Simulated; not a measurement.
# CHBN+ (singlet): one geometry, many settings, part 2 of 2

Gaussian basis; the settings change from run to run.

## (7) BCCD(T) on UHF/cc-pVDZ

in.yaml reads:

```yaml
crystal:
  periodic: [false, false, false]
  atoms:
    - {symbol: C, position_ang: [0.000000, 0.000000, 0.764400]}
    - {symbol: B, position_ang: [0.000000, 0.000000, -0.643400]}
    - {symbol: N, position_ang: [0.000000, 0.000000, -1.957100]}
    - {symbol: H, position_ang: [0.000000, 0.000000, 1.836100]}
basis:
  gaussian: {orbitals: cc-pVDZ}
total_charge: 1
magnetization: {spin_polarized: true, initial_magnetization: 0}
correlation: {method: bccd_t, electrons: outside_noble_gas}
scf: {lower_state_search: off}
```

The run is started by

```bash
$ dft run in.yaml --threads 1 --pin off --events-out ev --progress --plain --max-ram 2393MiB
```

Standard output:

```text
Functional definition: HF
  name "HF"
  cite "Fock, Z. Phys. 61, 126 (1930) doi:10.1007/BF01340294"
  parent pbe
  exchange = exact_x
  correlation = 0
these checks for a lower state are left out or cut short: stability, starts, cluster_reference, orbital_swaps, neighbouring_geometries, increment
446 factors; integrals over basis functions are off by at most 1.3e-3 eV
mean field evaluation 1: about -3166.7821 eV, gradient 5.1e1 eV
mean field evaluation 2: about -3166.7835 eV, gradient 5.1e1 eV
mean field evaluation 4: about -3182.2176 eV, gradient 1.4e1 eV
mean field evaluation 8: about -3183.2504 eV, gradient 1.6e-1 eV
mean field evaluation 16: about -3183.7421 eV, gradient 2.0e0 eV
mean field -3187.67156514 eV, -117.1447693375 hartree, gradient 1.6e-6 eV, S^2 1.818901; 0 other end points of the search recorded, 0 dependent functions left out
3 core orbitals not correlated: weight in the atoms' cores, before any rotation towards them, 1.000 or more for the frozen orbitals, at most 0.000 for the correlated occupied ones
reference -3187.67156514 eV, -117.1447693375 hartree; 6, 6 occupied and 38, 38 virtual orbitals, 446 factors
second order -6.13971895 eV of doubles, -0.00000000 eV of singles
cycle   1  -6.95495207 eV  change   -8.2e-1 eV  update   8.7e-2
cycle   2  -7.28807952 eV  change   -3.3e-1 eV  update   4.2e-2
cycle   3  -7.37601520 eV  change   -8.8e-2 eV  update   3.5e-2
cycle   4  -7.40585412 eV  change   -3.0e-2 eV  update   2.6e-2
cycle   5  -7.41683619 eV  change   -1.1e-2 eV  update   1.7e-2
cycle   6  -7.41822436 eV  change   -1.4e-3 eV  update   1.1e-2
cycle   7  -7.41154415 eV  change    6.7e-3 eV  update   7.0e-3
cycle   8  -7.40099656 eV  change    1.1e-2 eV  update   3.5e-3
cycle   9  -7.40249680 eV  change   -1.5e-3 eV  update   1.7e-3
cycle  10  -7.40083332 eV  change    1.7e-3 eV  update   9.4e-4
cycle  11  -7.40199009 eV  change   -1.2e-3 eV  update   5.3e-4
cycle  12  -7.40203455 eV  change   -4.4e-5 eV  update   3.0e-4
cycle  13  -7.40215295 eV  change   -1.2e-4 eV  update   1.5e-4
cycle  14  -7.40201677 eV  change    1.4e-4 eV  update   6.0e-5
cycle  15  -7.40201757 eV  change   -8.0e-7 eV  update   2.2e-5
cycle  16  -7.40205727 eV  change   -4.0e-5 eV  update   1.0e-5
cycle  17  -7.40207123 eV  change   -1.4e-5 eV  update   5.3e-6
perturbative correction -0.46859453 eV, -0.0172205313 hartree
Total energy: -3195.54223090 eV, -117.4340109691 hartree
Checks for a lower state left out: stability, starts, cluster_reference, orbital_swaps, neighbouring_geometries, increment
```

Wall time 1.8 s (1 thread of Arm Neoverse V1, shared host).

From the report: ⟨S²⟩ of the determinant 1.819 (pure singlet: 0.00); correlation -7.8707 eV; largest double amplitude 0.12. The determinant is far from a pure spin state, so its energy mixes those of several spin states (harmless only where they are near-degenerate, as at dissociation).

## (8) MP2 on UHF/6-31G*

Edit in.yaml of step 7 so:

```diff
@@ -8,6 +8,6 @@
 basis:
-  gaussian: {orbitals: cc-pVDZ}
+  gaussian: {orbitals: "6-31G*"}
 total_charge: 1
 magnetization: {spin_polarized: true, initial_magnetization: 0}
-correlation: {method: bccd_t, electrons: outside_noble_gas}
-scf: {lower_state_search: off}
+correlation: {method: mp2, electrons: outside_noble_gas}
+output: {forces: true}
```

Launched as before.

Standard output:

```text
Functional definition: HF
  name "HF"
  cite "Fock, Z. Phys. 61, 126 (1930) doi:10.1007/BF01340294"
  parent pbe
  exchange = exact_x
  correlation = 0
453 factors; integrals over basis functions are off by at most 9.5e-4 eV
mean field evaluation 1: about -3164.7311 eV, gradient 5.3e1 eV
mean field evaluation 2: about -3164.7914 eV, gradient 5.3e1 eV
mean field evaluation 4: about -3181.2325 eV, gradient 1.4e1 eV
mean field evaluation 8: about -3183.2733 eV, gradient 1.6e0 eV
mean field evaluation 16: about -3183.9530 eV, gradient 4.5e-2 eV
mean field evaluation 32: about -3186.1841 eV, gradient 8.0e-4 eV
mean field evaluation 64: about -3187.3944 eV, gradient 1.4e-1 eV
mean field evaluation 96: about -3174.3835 eV, gradient 3.0e1 eV
mean field evaluation 128: about -3183.5949 eV, gradient 6.2e-1 eV
mean field evaluation 160: about -3181.1327 eV, gradient 1.6e1 eV
mean field evaluation 192: about -3181.8300 eV, gradient 5.1e-1 eV
mean field evaluation 224: about -3182.7720 eV, gradient 5.8e0 eV
mean field -3187.39466819 eV, -117.1345935623 hartree, gradient 1.9e-6 eV, S^2 1.819435; 16 other end points of the search recorded, 0 dependent functions left out
3 core orbitals not correlated: weight in the atoms' cores, before any rotation towards them, 1.000 or more for the frozen orbitals, at most 0.000 for the correlated occupied ones
reference -3187.39466819 eV, -117.1345935623 hartree; 6, 6 occupied and 38, 38 virtual orbitals, 453 factors
second order -6.23294644 eV of doubles, -0.00000000 eV of singles
the calculation of the forces begins
mean field evaluation 256: about -3187.3947 eV, gradient 1.9e-6 eV
Total energy: -3193.62761463 eV, -117.3636501192 hartree
Atom 0 at     0.000000     0.000000     0.764400 Å, force     0.000000     0.000000    -0.220199 eV/Å
Atom 1 at     0.000000     0.000000    -0.643400 Å, force     0.000000     0.000000     3.985149 eV/Å
Atom 2 at     0.000000     0.000000    -1.957100 Å, force    -0.000000    -0.000000    -4.145862 eV/Å
Atom 3 at     0.000000     0.000000     1.836100 Å, force    -0.000000    -0.000000     0.380913 eV/Å
Dipole moment:     0.000000     0.000000     0.769371 e Å
```

Wall time 2.1 s (1 thread of Arm Neoverse V1, shared host).

From the report: ⟨S²⟩ of the determinant 1.819 (pure singlet: 0.00). The determinant is far from a pure spin state, so its energy mixes those of several spin states (harmless only where they are near-degenerate, as at dissociation).

## (9) NEVPT4(SD)(8,6)/STO-3G

Edit in.yaml of step 8 so:

```diff
@@ -8,6 +8,4 @@
 basis:
-  gaussian: {orbitals: "6-31G*"}
+  gaussian: {orbitals: STO-3G}
 total_charge: 1
-magnetization: {spin_polarized: true, initial_magnetization: 0}
-correlation: {method: mp2, electrons: outside_noble_gas}
-output: {forces: true}
+correlation: {method: fic_nevpt4_sd, electrons: outside_noble_gas, active_space: {window: {electrons: 8, orbitals: 6}, states: [{multiplicity: 1, weights: [1, 1, 1, 0.5]}]}}
```

Same command.

Standard output:

```text
Functional definition: HF
  name "HF"
  cite "Fock, Z. Phys. 61, 126 (1930) doi:10.1007/BF01340294"
  parent pbe
  exchange = exact_x
  correlation = 0
263 factors; integrals over basis functions are off by at most 2.4e-8 eV
mean field evaluation 1: about -3124.1169 eV, gradient 6.8e1 eV
mean field evaluation 2: about -3124.1179 eV, gradient 6.8e1 eV
mean field evaluation 4: about -3141.3434 eV, gradient 2.4e1 eV
mean field evaluation 8: about -3144.2936 eV, gradient 2.1e0 eV
mean field evaluation 16: about -3144.7420 eV, gradient 1.1e0 eV
mean field evaluation 32: about -3144.7685 eV, gradient 2.9e-6 eV
mean field evaluation 64: about -3144.7756 eV, gradient 1.4e-2 eV
mean field evaluation 96: about -3143.9502 eV, gradient 3.9e-1 eV
mean field -3144.76853084 eV, -115.5681119077 hartree, gradient 2.0e-6 eV, S^2 0.000000; 8 other end points of the search recorded, 0 dependent functions left out; unrestricted orbitals would lower it
reference -3144.76853084 eV, -115.5681119077 hartree; 9, 9 occupied and 7, 7 virtual orbitals, 263 factors
state -3148.85726413 eV, -115.7183700846 hartree
state -3146.51568330 eV, -115.6323185763 hartree
state -3146.51568328 eV, -115.6323185757 hartree
state -3145.26913688 eV, -115.5865088403 hartree
state -3148.85726413 eV, -115.7183700846 hartree; corrected -3152.12562246 eV, -115.8384800380 hartree
state -3146.51568330 eV, -115.6323185763 hartree; corrected -3149.88048163 eV, -115.7559726342 hartree
state -3146.51568328 eV, -115.6323185757 hartree; corrected -3149.88048161 eV, -115.7559726337 hartree
state -3145.26913688 eV, -115.5865088403 hartree; corrected -3148.80579858 eV, -115.7164787605 hartree
Total energy: -3150.36842428 eV, -115.7739041960 hartree
```

Wall time 1.8 s (1 thread of Arm Neoverse V1, shared host).

From the report: 57 determinants; active occupations (of the averaged states) 2.00, 1.64, 1.64, 1.43, 0.64, 0.64.

## (10) HF/def2-SVP

in.yaml reads:

```yaml
crystal:
  periodic: [false, false, false]
  atoms:
    - {symbol: C, position_ang: [0.000000, 0.000000, 0.764400]}
    - {symbol: B, position_ang: [0.000000, 0.000000, -0.643400]}
    - {symbol: N, position_ang: [0.000000, 0.000000, -1.957100]}
    - {symbol: H, position_ang: [0.000000, 0.000000, 1.836100]}
basis:
  gaussian: {orbitals: def2-SVP}
total_charge: 1
magnetization: {spin_polarized: true, initial_magnetization: 0}
hamiltonian: {xc: hf}
scf: {lower_state_search: off}
output: {orbitals: {seedname: orbitals}}
```

Launched as before.

Standard output:

```text
Functional definition: HF
  name "HF"
  cite "Fock, Z. Phys. 61, 126 (1930) doi:10.1007/BF01340294"
  parent pbe
  exchange = exact_x
  correlation = 0
these checks for a lower state are left out or cut short: stability, starts, cluster_reference, orbital_swaps, neighbouring_geometries, increment
485 factors; integrals over basis functions are off by at most 1.1e-3 eV
mean field evaluation 1: about -3163.3923 eV, gradient 5.1e1 eV
mean field evaluation 2: about -3163.5357 eV, gradient 5.1e1 eV
mean field evaluation 4: about -3179.1715 eV, gradient 1.4e1 eV
mean field evaluation 8: about -3180.2198 eV, gradient 6.1e-1 eV
mean field evaluation 16: about -3180.2358 eV, gradient 3.5e-3 eV
mean field -3181.24803680 eV, -116.9087090250 hartree, gradient 4.2e-6 eV, S^2 0.000000; 0 other end points of the search recorded, 0 dependent functions left out
reference -3181.24803680 eV, -116.9087090250 hartree; 9, 9 occupied and 38, 38 virtual orbitals, 485 factors
Total energy: -3181.24803680 eV, -116.9087090250 hartree
Checks for a lower state left out: stability, starts, cluster_reference, orbital_swaps, neighbouring_geometries, increment
```

It took 0.27 s on 1 thread of Arm Neoverse V1, shared host.

From the report: ⟨S²⟩ of the determinant 0.000 (pure singlet: 0.00).

## (11) The runs in one table

 † marks a result that the program doubts.

```csv
level,correlated,functions,energy (eV),time
"MRCISD+Q(relaxed)(2,6)/STO-3G †",valence,16,-3152.4093,1.2 s
CCSD(T) on UHF/STO-3G †,outside noble gas,16,-3152.0833,2.7 s
CISD/6-31++G**,valence,63,-3192.6980,3.2 s
BCCD on RHF/cc-pVDZ †,outside noble gas,47,-3194.4324,4 s
"CASCI(6,6)/6-31G (mean of several states)",,29,-3183.3152,0.51 s
BCCD(T) on UHF/cc-pVDZ,outside noble gas,47,-3195.5422,1.8 s
MP2 on UHF/6-31G*,outside noble gas,47,-3193.6276,2.1 s
"NEVPT4(SD)(8,6)/STO-3G (mean of several states)",outside noble gas,16,-3150.3684,1.8 s
HF/def2-SVP,,47,-3181.2480,0.27 s
```

## (12) What came out

What follows sums up all 2 parts.

| quantity | value |
| --- | --- |
| runs | 9 |
| quickest | HF/def2-SVP, 0.27 s |
| slowest | BCCD on RHF/cc-pVDZ †, 4 s |

What this shows: Total energies in different bases, with other cores or another treatment of relativity can't be set against each other. BCCD on RHF/cc-pVDZ † took 15 times as long as HF/def2-SVP; the jobs differ in more than the method.
